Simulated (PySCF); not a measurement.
**TPSS/def2-TZVP run of OCS (carbonyl sulfide)**

What is the vertical ionisation energy of OCS (carbonyl sulfide) at TPSS/def2-TZVP? 

Program for the calculation: PySCF 2.14.0.

1 further run of the same task is left out (set aside as unsound or not needed).

**Experimental background.**

NIST CCCBDB quotes, for the gas: dipole moment 0.71 D.

The runs below are set against these values where they give the same quantity.

## (1) The system as given

OCS has 3 atoms, charge 0, and is taken as a singlet. SMILES: `O=C=S`. The shape is that of a PBE0-D4/def2-TZVP optimisation.

Bond lengths: O1–C2 1.152 Å, C2–S3 1.558 Å. Angles: O1–C2–S3 180.0°.

## (2) A single-point energy at TPSS/def2-TZVP

The input, calc.py:

```python
# O=C=S
from pyscf import gto, dft

mol = gto.Mole()
mol.atom = [
    ('O', (0.921990, 0.684410, 0.582150)),
    ('C', (0.096740, 0.071800, 0.061080)),
    ('S', (-1.018720, -0.756210, -0.643230)),
]
mol.verbose = 3
mol.basis = 'def2-tzvp'
mol.max_memory = 1860
mol.build()

mf = dft.RKS(mol, xc='tpss')
mf.conv_tol = 1e-10
mf.grids.level = 5
mf.kernel()
if not mf.converged:
    mf = mf.newton().run(mf.mo_coeff, mf.mo_occ)

e_final = mf.e_tot
print('E = %.10f Eh' % e_final)
```

Launch:

```sh
OMP_NUM_THREADS=1 python calc.py
```

Standard output:

```text
converged SCF energy = -511.643928395559
E = -511.6439283956 Eh
```

It took 21 s on 1 thread of Arm Neoverse V2, shared host; peak memory 0.51 GiB.

## (3) The doublet cation at the same level

The input, run.py:

```python
from pyscf import gto, dft

mol = gto.M(
    atom='O 0.921990 0.684410 0.582150; C 0.096740 0.071800 0.061080; S -1.018720 -0.756210 -0.643230',
    max_memory=1860,
    spin=1,
    verbose=3,
    basis='def2-tzvp',
    charge=1,
)

mf = dft.UKS(mol)
mf.xc = 'tpss'
mf.conv_tol = 1e-10
mf.grids.level = 5
mf.kernel()
if not mf.converged:
    mf = mf.newton().run(mf.mo_coeff, mf.mo_occ)

etot = mf.e_tot
print('E = %.10f Eh' % etot)
```

Launch:

```sh
OMP_NUM_THREADS=1 python run.py
```

Standard output:

```text
WARN: HOMO -0.310509218780386 >= LUMO -0.310509218780384

converged SCF energy = -511.232494795758  <S^2> = 0.75902817  2S+1 = 2.0090079
E = -511.2324947958 Eh
```

It took 45 s on 1 thread of Arm Neoverse V2, shared host; peak memory 0.54 GiB.

## (4) Results

Level: TPSS/def2-TZVP.

| quantity | value |
| --- | --- |
| singlet OCS: total energy | -511.64393 Eh |
| singlet OCS: dipole moment | 0.63 D |
| singlet OCS: HOMO energy | -7.51 eV |
| singlet OCS: LUMO energy | -1.69 eV |
| singlet OCS: HOMO–LUMO gap | 5.83 eV |
| doublet cation: total energy | -511.23249 Eh |
| doublet cation: HOMO energy (highest over α and β) | -15.40 eV |
| doublet cation: LUMO energy (lowest over α and β) | -14.85 eV |
| doublet cation: ⟨S²⟩ | 0.759 |
| vertical ionisation energy (to the doublet cation) | 11.196 eV |

What this shows: Removing an electron at fixed nuclei costs 11.20 eV (258 kcal/mol). The negative HOMO energy of the first species, 7.51 eV, lies 3.68 eV below that difference. Mulliken charges (singlet OCS) run from -0.13 on S3 to +0.21 on C2. At TPSS/def2-TZVP: Experiment gives 0.71 D for the dipole moment (NIST CCCBDB), so the computed value is 0.08 D (11 %) too low.
